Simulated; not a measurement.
# LiS+ (triplet): wave-function methods side by side at distance S1–Li2 = 3.340 Å, cc-pVDZ

Aim: climb from Hartree-Fock through coupled cluster and multireference methods for LiS+ (triplet) at one geometry and basis, and see what each rung misses.

Program: an electronic-structure code, Gaussian basis. Level of theory: cc-pVDZ, core rule «outside noble gas», up to 6 orbitals frozen. These are calculated values, not measurements.

The runs, in order: UHF; CCSD(T) on ROHF; CCSD(T) on UHF; BCCD(T) on ROHF; CISD as a restricted active space (open shells left free, so some higher excitations enter); CCSDT(Q) on ROHF; CCSDT(Q) on UHF; CASSCF and MRCISD+Q, 4 electrons in 4 orbitals; CASSCF and NEVPT2, 4 electrons in 4 orbitals; Full CI.

63 further runs of the same task are left out: 43 for a known fault of the program, 18 that didn't finish, 2 set aside as unsound or not needed. Runs told in other sessions of the task aren't counted.

### Step 1. The system

The geometry derives from a PBE0/def2-TZVP stationary point (not a proven minimum). One bond is set to the value named and the two fragments are kept rigid.

2 atoms, charge 1, spin multiplicity 3.

Atoms are counted from 1 here; the program's logs count them from 0.

No contacts short enough for the rule that draws bonds.

In the tables R marks a restricted open-shell determinant and U an unrestricted one; 'pair' is the active space of 4 electrons in 4 orbitals; energies count from the table's Hartree-Fock row.

### Step 2. UHF

Input file in.yaml:

```yaml
crystal:
  periodic: [false, false, false]
  atoms:
    - {symbol: S, position_ang: [0.000000, 0.000000, 0.000000]}
    - {symbol: Li, position_ang: [0.000000, 0.000000, 3.340000]}
basis:
  gaussian: {orbitals: cc-pVDZ}
total_charge: 1
magnetization: {spin_polarized: true, initial_magnetization: 2}
hamiltonian: {xc: hf}
output: {orbitals: {seedname: orbitals}}
```

Started as:

```
> dft run in.yaml --threads 1 --pin off --events-out ev --progress --plain --max-ram 2393MiB
```

The log of the run:

```text
Functional definition: HF
  name "HF"
  cite "Fock, Z. Phys. 61, 126 (1930) doi:10.1007/BF01340294"
  parent pbe
  exchange = exact_x
  correlation = 0
322 factors; integrals over basis functions are off by at most 6.1e-4 eV
mean field evaluation 1: about -11013.2001 eV, gradient 9.3e0 eV
mean field evaluation 2: about -11013.2316 eV, gradient 9.1e0 eV
mean field evaluation 4: about -11013.8356 eV, gradient 5.8e-1 eV
mean field evaluation 8: about -11013.8437 eV, gradient 3.0e-3 eV
mean field evaluation 16: about -11011.7266 eV, gradient 8.7e0 eV
mean field evaluation 32: about -11013.5025 eV, gradient 3.8e0 eV
mean field evaluation 64: about -11013.8384 eV, gradient 6.4e-1 eV
mean field -11013.84367388 eV, -404.7512895637 hartree, gradient 5.5e-6 eV, S^2 2.011140; 3 other end points of the search recorded, 0 dependent functions left out
reference -11013.84367388 eV, -404.7512895637 hartree; 10, 8 occupied and 22, 24 virtual orbitals, 322 factors
Total energy: -11013.84367388 eV, -404.7512895637 hartree
```

Wall time 0.27 s (1 thread of Arm Neoverse V1, shared host).

From the report: ⟨S²⟩ of the determinant 2.011 (pure triplet: 2.00).

### Step 3. CCSD(T) on ROHF

Input file in.yaml:

```yaml
crystal:
  periodic: [false, false, false]
  atoms:
    - {symbol: S, position_ang: [0.000000, 0.000000, 0.000000]}
    - {symbol: Li, position_ang: [0.000000, 0.000000, 3.340000]}
basis:
  gaussian: {orbitals: cc-pVDZ}
total_charge: 1
magnetization: {spin_polarized: false, initial_magnetization: 2}
correlation: {method: ccsd_t, electrons: outside_noble_gas}
output: {forces: true}
```

The command is unchanged.

The log of the run:

```text
Functional definition: HF
  name "HF"
  cite "Fock, Z. Phys. 61, 126 (1930) doi:10.1007/BF01340294"
  parent pbe
  exchange = exact_x
  correlation = 0
322 factors; integrals over basis functions are off by at most 6.1e-4 eV
mean field evaluation 1: about -11013.2745 eV, gradient 1.0e1 eV
mean field evaluation 2: about -11013.2937 eV, gradient 1.0e1 eV
mean field evaluation 4: about -11013.7134 eV, gradient 5.9e-1 eV
mean field evaluation 8: about -11013.7183 eV, gradient 1.4e-1 eV
mean field evaluation 16: about -11013.6742 eV, gradient 2.3e0 eV
mean field evaluation 32: about -11013.3222 eV, gradient 3.4e-1 eV
mean field evaluation 64: about -11013.2838 eV, gradient 1.0e-3 eV
mean field evaluation 96: about -11013.2502 eV, gradient 2.3e0 eV
mean field evaluation 128: about -11013.7179 eV, gradient 2.4e-1 eV
mean field -11013.71859225 eV, -404.7466928987 hartree, gradient 1.6e-6 eV, S^2 2.000000; 9 other end points of the search recorded, 0 dependent functions left out
mean field evaluation 160: about -11013.5021 eV, gradient 3.8e0 eV
mean field evaluation 192: about -11013.3897 eV, gradient 5.9e-3 eV
determinant -11013.71859225 eV, -404.7466928987 hartree, with singles and doubles -11016.67386135 eV, -404.8552970347 hartree
determinant -11013.28376723 eV, -404.7307133738 hartree, with singles and doubles -11016.21615144 eV, -404.8384765060 hartree
determinant -11013.71859225 eV, -404.7466928987 hartree, with singles and doubles -11016.67587471 eV, -404.8553710246 hartree
determinant -11013.28376723 eV, -404.7307133738 hartree, with singles and doubles -11016.21761307 eV, -404.8385302198 hartree
6 core orbitals not correlated: weight in the atoms' cores, before any rotation towards them, 1.000 or more for the frozen orbitals, at most 0.000 for the correlated occupied ones
reference -11013.71859225 eV, -404.7466928987 hartree; 4, 2 occupied and 22, 24 virtual orbitals, 322 factors
second order -2.37389567 eV of doubles, -0.08237925 eV of singles
cycle   1  -2.95728249 eV  change   -3.3e-8 eV  update   2.8e-6
cycle   2  -2.95728234 eV  change    1.5e-7 eV  update   1.6e-6
cycle   3  -2.95728224 eV  change    1.0e-7 eV  update   8.5e-7
cycle   4  -2.95728222 eV  change    2.0e-8 eV  update   3.2e-7
cycle   5  -2.95728225 eV  change   -2.5e-8 eV  update   1.4e-7
perturbative correction -0.04183972 eV, -0.0015375814 hartree
the calculation of the forces begins
Total energy: -11016.71771422 eV, -404.8569085982 hartree
Atom 0 at     0.000000     0.000000     0.000000 Å, force     0.000000     0.000000     0.451649 eV/Å
Atom 1 at     0.000000     0.000000     3.340000 Å, force    -0.000000     0.000000    -0.451649 eV/Å
Dipole moment:     0.000000    -0.000000     2.468943 e Å
```

Run time: 1.4 s. Hardware: 1 thread of Arm Neoverse V1, shared host.

From the report: correlation -2.9991 eV; T1 0.018; largest double amplitude 0.05.

### Step 4. CCSD(T) on UHF

Changes to in.yaml since step 3:

```diff
@@ -8,3 +8,3 @@
 total_charge: 1
-magnetization: {spin_polarized: false, initial_magnetization: 2}
+magnetization: {spin_polarized: true, initial_magnetization: 2}
 correlation: {method: ccsd_t, electrons: outside_noble_gas}
```

Same command.

The log of the run:

```text
Functional definition: HF
  name "HF"
  cite "Fock, Z. Phys. 61, 126 (1930) doi:10.1007/BF01340294"
  parent pbe
  exchange = exact_x
  correlation = 0
322 factors; integrals over basis functions are off by at most 6.1e-4 eV
mean field evaluation 1: about -11013.2001 eV, gradient 9.3e0 eV
mean field evaluation 2: about -11013.2316 eV, gradient 9.1e0 eV
mean field evaluation 4: about -11013.8356 eV, gradient 5.8e-1 eV
mean field evaluation 8: about -11013.8437 eV, gradient 3.0e-3 eV
mean field evaluation 16: about -11013.8384 eV, gradient 6.4e-1 eV
mean field evaluation 32: about -11013.7863 eV, gradient 2.3e0 eV
mean field evaluation 64: about -11013.3841 eV, gradient 2.4e-1 eV
mean field evaluation 96: about -11013.3897 eV, gradient 1.9e-4 eV
mean field evaluation 128: about -11006.4211 eV, gradient 2.6e0 eV
mean field evaluation 160: about -11008.1410 eV, gradient 7.8e0 eV
mean field -11013.84367388 eV, -404.7512895637 hartree, gradient 2.1e-6 eV, S^2 2.011140; 9 other end points of the search recorded, 0 dependent functions left out
determinant -11013.84367388 eV, -404.7512895637 hartree, with singles and doubles -11016.67778497 eV, -404.8554412253 hartree
determinant -11013.38974145 eV, -404.7346078546 hartree, with singles and doubles -11016.21883302 eV, -404.8385750520 hartree
determinant -11013.84367388 eV, -404.7512895637 hartree, with singles and doubles -11016.67935022 eV, -404.8554987471 hartree
determinant -11013.38974145 eV, -404.7346078546 hartree, with singles and doubles -11016.22042644 eV, -404.8386336093 hartree
6 core orbitals not correlated: weight in the atoms' cores, before any rotation towards them, 1.000 or more for the frozen orbitals, at most 0.000 for the correlated occupied ones
reference -11013.84367388 eV, -404.7512895637 hartree; 4, 2 occupied and 22, 24 virtual orbitals, 322 factors
second order -2.31541179 eV of doubles, -0.00000000 eV of singles
cycle   1  -2.83567657 eV  change   -2.3e-7 eV  update   2.6e-6
cycle   2  -2.83567664 eV  change   -6.5e-8 eV  update   1.5e-6
cycle   3  -2.83567690 eV  change   -2.6e-7 eV  update   7.5e-7
cycle   4  -2.83567691 eV  change   -1.3e-8 eV  update   2.4e-7
cycle   5  -2.83567695 eV  change   -4.1e-8 eV  update   1.1e-7
perturbative correction -0.03928406 eV, -0.0014436624 hartree
the calculation of the forces begins
Total energy: -11016.71863489 eV, -404.8569424321 hartree
Atom 0 at     0.000000     0.000000     0.000000 Å, force    -0.000000    -0.000000     0.451714 eV/Å
Atom 1 at     0.000000     0.000000     3.340000 Å, force    -0.000000    -0.000000    -0.451714 eV/Å
Dipole moment:     0.000000    -0.000000     2.468902 e Å
```

Run time: 1.4 s. Hardware: 1 thread of Arm Neoverse V1, shared host.

From the report: ⟨S²⟩ of the determinant 2.011 (pure triplet: 2.00); correlation -2.8750 eV; T1 0.009; largest double amplitude 0.04.

### Step 5. BCCD(T) on ROHF

Input file in.yaml:

```yaml
crystal:
  periodic: [false, false, false]
  atoms:
    - {symbol: S, position_ang: [0.000000, 0.000000, 0.000000]}
    - {symbol: Li, position_ang: [0.000000, 0.000000, 3.340000]}
basis:
  gaussian: {orbitals: cc-pVDZ}
total_charge: 1
magnetization: {spin_polarized: false, initial_magnetization: 2}
correlation: {method: bccd_t, electrons: outside_noble_gas}
```

Launched as before.

The log of the run:

```text
Functional definition: HF
  name "HF"
  cite "Fock, Z. Phys. 61, 126 (1930) doi:10.1007/BF01340294"
  parent pbe
  exchange = exact_x
  correlation = 0
322 factors; integrals over basis functions are off by at most 6.1e-4 eV
mean field evaluation 1: about -11013.2745 eV, gradient 1.0e1 eV
mean field evaluation 2: about -11013.2937 eV, gradient 1.0e1 eV
mean field evaluation 4: about -11013.7134 eV, gradient 5.9e-1 eV
mean field evaluation 8: about -11013.7183 eV, gradient 1.4e-1 eV
mean field evaluation 16: about -11013.6742 eV, gradient 2.3e0 eV
mean field evaluation 32: about -11013.3222 eV, gradient 3.4e-1 eV
mean field evaluation 64: about -11013.2838 eV, gradient 1.0e-3 eV
mean field evaluation 96: about -11013.2502 eV, gradient 2.3e0 eV
mean field evaluation 128: about -11013.7179 eV, gradient 2.4e-1 eV
mean field -11013.71859225 eV, -404.7466928987 hartree, gradient 1.6e-6 eV, S^2 2.000000; 9 other end points of the search recorded, 0 dependent functions left out
mean field evaluation 160: about -11013.5021 eV, gradient 3.8e0 eV
mean field evaluation 192: about -11013.3897 eV, gradient 5.9e-3 eV
determinant -11013.71859225 eV, -404.7466928987 hartree, with singles and doubles -11016.67386135 eV, -404.8552970347 hartree
determinant -11013.28376723 eV, -404.7307133738 hartree, with singles and doubles -11016.21615144 eV, -404.8384765060 hartree
determinant -11013.71859225 eV, -404.7466928987 hartree, with singles and doubles -11016.67587471 eV, -404.8553710246 hartree
determinant -11013.28376723 eV, -404.7307133738 hartree, with singles and doubles -11016.21761307 eV, -404.8385302198 hartree
6 core orbitals not correlated: weight in the atoms' cores, before any rotation towards them, 1.000 or more for the frozen orbitals, at most 0.000 for the correlated occupied ones
reference -11013.71859225 eV, -404.7466928987 hartree; 4, 2 occupied and 22, 24 virtual orbitals, 322 factors
second order -2.37389567 eV of doubles, -0.08237925 eV of singles
cycle   1  -2.95990671 eV  change   -2.6e-3 eV  update   1.3e-3
cycle   2  -2.95934528 eV  change    5.6e-4 eV  update   6.2e-4
cycle   3  -2.95926814 eV  change    7.7e-5 eV  update   2.4e-4
cycle   4  -2.95927212 eV  change   -4.0e-6 eV  update   9.3e-5
cycle   5  -2.95927590 eV  change   -3.8e-6 eV  update   3.3e-5
cycle   6  -2.95927299 eV  change    2.9e-6 eV  update   1.5e-5
cycle   7  -2.95927018 eV  change    2.8e-6 eV  update   7.2e-6
perturbative correction -0.04028792 eV, -0.0014805537 hartree
Total energy: -11016.71815035 eV, -404.8569246257 hartree
```

Run time: 1.2 s. Hardware: 1 thread of Arm Neoverse V1, shared host.

From the report: correlation -2.9996 eV; largest double amplitude 0.04.

### Step 6. CISD as a restricted active space (open shells left free, so some higher excitations enter)

Changes to in.yaml since step 5:

```diff
@@ -9,2 +9,2 @@
 magnetization: {spin_polarized: false, initial_magnetization: 2}
-correlation: {method: bccd_t, electrons: outside_noble_gas}
+correlation: {active_space: {ras: {orbitals: [2, 2, 22], electrons: 6, max_holes: 2, max_particles: 2}, fixed_orbitals: true}}
```

Same command.

The log of the run:

```text
Functional definition: HF
  name "HF"
  cite "Fock, Z. Phys. 61, 126 (1930) doi:10.1007/BF01340294"
  parent pbe
  exchange = exact_x
  correlation = 0
322 factors; integrals over basis functions are off by at most 6.1e-4 eV
mean field evaluation 1: about -11013.2745 eV, gradient 1.0e1 eV
mean field evaluation 2: about -11013.2937 eV, gradient 1.0e1 eV
mean field evaluation 4: about -11013.7134 eV, gradient 5.9e-1 eV
mean field evaluation 8: about -11013.7183 eV, gradient 1.4e-1 eV
mean field evaluation 16: about -11013.2087 eV, gradient 3.6e0 eV
mean field evaluation 32: about -11013.7143 eV, gradient 2.0e-1 eV
mean field evaluation 64: about -11013.2834 eV, gradient 2.2e-1 eV
mean field -11013.71859225 eV, -404.7466928987 hartree, gradient 1.6e-6 eV, S^2 2.000000; 9 other end points of the search recorded, 0 dependent functions left out
reference -11013.71859225 eV, -404.7466928987 hartree; 10, 8 occupied and 22, 24 virtual orbitals, 322 factors
state -11016.60645804 eV, -404.8528200089 hartree
Total energy: -11016.60645804 eV, -404.8528200089 hartree
```

It took 0.81 s on 1 thread of Arm Neoverse V1, shared host.

From the report: 5,020 determinants.

### Step 7. CCSDT(Q) on ROHF

Changes to in.yaml since step 6:

```diff
@@ -9,2 +9,2 @@
 magnetization: {spin_polarized: false, initial_magnetization: 2}
-correlation: {active_space: {ras: {orbitals: [2, 2, 22], electrons: 6, max_holes: 2, max_particles: 2}, fixed_orbitals: true}}
+correlation: {method: ccsdt_q, electrons: outside_noble_gas}
```

The command is unchanged.

The log of the run:

```text
Functional definition: HF
  name "HF"
  cite "Fock, Z. Phys. 61, 126 (1930) doi:10.1007/BF01340294"
  parent pbe
  exchange = exact_x
  correlation = 0
571 factors; integrals over basis functions are off by at most 2.0e-7 eV
mean field evaluation 1: about -11013.2745 eV, gradient 1.0e1 eV
mean field evaluation 2: about -11013.2938 eV, gradient 1.0e1 eV
mean field evaluation 4: about -11013.7134 eV, gradient 5.9e-1 eV
mean field evaluation 8: about -11013.7183 eV, gradient 1.4e-1 eV
mean field evaluation 16: about -11013.6742 eV, gradient 2.3e0 eV
mean field evaluation 32: about -11013.3222 eV, gradient 3.4e-1 eV
mean field evaluation 64: about -11013.2838 eV, gradient 1.0e-3 eV
mean field evaluation 96: about -11013.2502 eV, gradient 2.3e0 eV
mean field evaluation 128: about -11013.7179 eV, gradient 2.4e-1 eV
mean field -11013.71859739 eV, -404.7466930876 hartree, gradient 1.6e-6 eV, S^2 2.000000; 9 other end points of the search recorded, 0 dependent functions left out
mean field evaluation 160: about -11013.5024 eV, gradient 3.8e0 eV
mean field evaluation 192: about -11013.3897 eV, gradient 5.9e-3 eV
determinant -11013.71859739 eV, -404.7466930876 hartree, with singles and doubles -11016.67387153 eV, -404.8552974088 hartree
determinant -11013.28377148 eV, -404.7307135301 hartree, with singles and doubles -11016.21615859 eV, -404.8384767687 hartree
determinant -11013.71859739 eV, -404.7466930876 hartree, with singles and doubles -11016.67588396 eV, -404.8553713644 hartree
determinant -11013.28377148 eV, -404.7307135301 hartree, with singles and doubles -11016.21761894 eV, -404.8385304354 hartree
6 core orbitals not correlated: weight in the atoms' cores, before any rotation towards them, 1.000 or more for the frozen orbitals, at most 0.000 for the correlated occupied ones
reference -11013.71859739 eV, -404.7466930876 hartree; 4, 2 occupied and 22, 24 virtual orbitals, 571 factors
second order -2.37389720 eV of doubles, -0.08237964 eV of singles
cycle   1  -2.84749329 eV  change   -3.9e-1 eV  update   4.3e-2
cycle   2  -2.99221795 eV  change   -1.4e-1 eV  update   1.7e-2
cycle   3  -3.00590609 eV  change   -1.4e-2 eV  update   7.2e-3
cycle   4  -3.00951884 eV  change   -3.6e-3 eV  update   3.9e-3
cycle   5  -3.00838037 eV  change    1.1e-3 eV  update   2.0e-3
cycle   6  -3.00818336 eV  change    2.0e-4 eV  update   1.2e-3
cycle   7  -3.00916840 eV  change   -9.9e-4 eV  update   6.9e-4
cycle   8  -3.00937055 eV  change   -2.0e-4 eV  update   3.2e-4
cycle   9  -3.00924467 eV  change    1.3e-4 eV  update   1.3e-4
cycle  10  -3.00924081 eV  change    3.9e-6 eV  update   6.4e-5
cycle  11  -3.00923996 eV  change    8.5e-7 eV  update   4.8e-5
cycle  12  -3.00925773 eV  change   -1.8e-5 eV  update   3.0e-5
cycle  13  -3.00925771 eV  change    1.9e-8 eV  update   3.3e-5
cycle  14  -3.00925658 eV  change    1.1e-6 eV  update   2.4e-5
cycle  15  -3.00925535 eV  change    1.2e-6 eV  update   9.3e-6
cycle  16  -3.00925502 eV  change    3.3e-7 eV  update   3.4e-6
cycle  17  -3.00925507 eV  change   -5.5e-8 eV  update   1.3e-6
cycle  18  -3.00925517 eV  change   -9.4e-8 eV  update   7.3e-7
perturbative correction -0.00317434 eV, -0.0001166547 hartree
Total energy: -11016.73102690 eV, -404.8573978300 hartree
```

Run time: 3.9 s. Hardware: 1 thread of Arm Neoverse V1, shared host.

From the report: correlation -3.0124 eV; T1 0.019; largest double amplitude 0.05.

### Step 8. CCSDT(Q) on UHF

Changes to in.yaml since step 7:

```diff
@@ -8,3 +8,3 @@
 total_charge: 1
-magnetization: {spin_polarized: false, initial_magnetization: 2}
+magnetization: {spin_polarized: true, initial_magnetization: 2}
 correlation: {method: ccsdt_q, electrons: outside_noble_gas}
```

Same command.

The log of the run:

```text
Functional definition: HF
  name "HF"
  cite "Fock, Z. Phys. 61, 126 (1930) doi:10.1007/BF01340294"
  parent pbe
  exchange = exact_x
  correlation = 0
571 factors; integrals over basis functions are off by at most 2.0e-7 eV
mean field evaluation 1: about -11013.2001 eV, gradient 9.3e0 eV
mean field evaluation 2: about -11013.2317 eV, gradient 9.1e0 eV
mean field evaluation 4: about -11013.8356 eV, gradient 5.8e-1 eV
mean field evaluation 8: about -11013.8437 eV, gradient 3.0e-3 eV
mean field evaluation 16: about -11013.8384 eV, gradient 6.4e-1 eV
mean field evaluation 32: about -11013.7862 eV, gradient 2.4e0 eV
mean field evaluation 64: about -11013.3897 eV, gradient 1.5e-4 eV
mean field evaluation 96: about -11013.3897 eV, gradient 1.3e-3 eV
mean field evaluation 128: about -11006.3062 eV, gradient 3.3e0 eV
mean field evaluation 160: about -11007.9102 eV, gradient 8.8e0 eV
mean field -11013.84367992 eV, -404.7512897857 hartree, gradient 2.1e-6 eV, S^2 2.011140; 9 other end points of the search recorded, 0 dependent functions left out
determinant -11013.84367992 eV, -404.7512897857 hartree, with singles and doubles -11016.67779549 eV, -404.8554416117 hartree
determinant -11013.38974631 eV, -404.7346080333 hartree, with singles and doubles -11016.21884054 eV, -404.8385753284 hartree
determinant -11013.84367992 eV, -404.7512897857 hartree, with singles and doubles -11016.67935975 eV, -404.8554990975 hartree
determinant -11013.38974631 eV, -404.7346080333 hartree, with singles and doubles -11016.22043251 eV, -404.8386338325 hartree
6 core orbitals not correlated: weight in the atoms' cores, before any rotation towards them, 1.000 or more for the frozen orbitals, at most 0.000 for the correlated occupied ones
reference -11013.84367992 eV, -404.7512897857 hartree; 4, 2 occupied and 22, 24 virtual orbitals, 571 factors
second order -2.31541342 eV of doubles, -0.00000000 eV of singles
cycle   1  -2.71087229 eV  change   -4.0e-1 eV  update   4.4e-2
cycle   2  -2.86609473 eV  change   -1.6e-1 eV  update   1.7e-2
cycle   3  -2.87974363 eV  change   -1.4e-2 eV  update   6.6e-3
cycle   4  -2.88384536 eV  change   -4.1e-3 eV  update   3.7e-3
cycle   5  -2.88372531 eV  change    1.2e-4 eV  update   2.2e-3
cycle   6  -2.88386665 eV  change   -1.4e-4 eV  update   1.3e-3
cycle   7  -2.88452881 eV  change   -6.6e-4 eV  update   6.4e-4
cycle   8  -2.88467645 eV  change   -1.5e-4 eV  update   2.9e-4
cycle   9  -2.88459369 eV  change    8.3e-5 eV  update   1.2e-4
cycle  10  -2.88458147 eV  change    1.2e-5 eV  update   6.6e-5
cycle  11  -2.88458033 eV  change    1.1e-6 eV  update   5.0e-5
cycle  12  -2.88459633 eV  change   -1.6e-5 eV  update   3.1e-5
cycle  13  -2.88459709 eV  change   -7.6e-7 eV  update   3.4e-5
cycle  14  -2.88459660 eV  change    4.8e-7 eV  update   2.4e-5
cycle  15  -2.88459578 eV  change    8.2e-7 eV  update   9.6e-6
cycle  16  -2.88459563 eV  change    1.5e-7 eV  update   4.1e-6
cycle  17  -2.88459581 eV  change   -1.8e-7 eV  update   1.4e-6
cycle  18  -2.88459591 eV  change   -1.0e-7 eV  update   7.9e-7
cycle  19  -2.88459600 eV  change   -8.7e-8 eV  update   4.2e-7
perturbative correction -0.00302239 eV, -0.0001110706 hartree
Total energy: -11016.73129831 eV, -404.8574078041 hartree
```

Wall time 3.5 s (1 thread of Arm Neoverse V1, shared host).

From the report: ⟨S²⟩ of the determinant 2.011 (pure triplet: 2.00); correlation -2.8876 eV; T1 0.010; largest double amplitude 0.05.

[end of part 1 of 2]
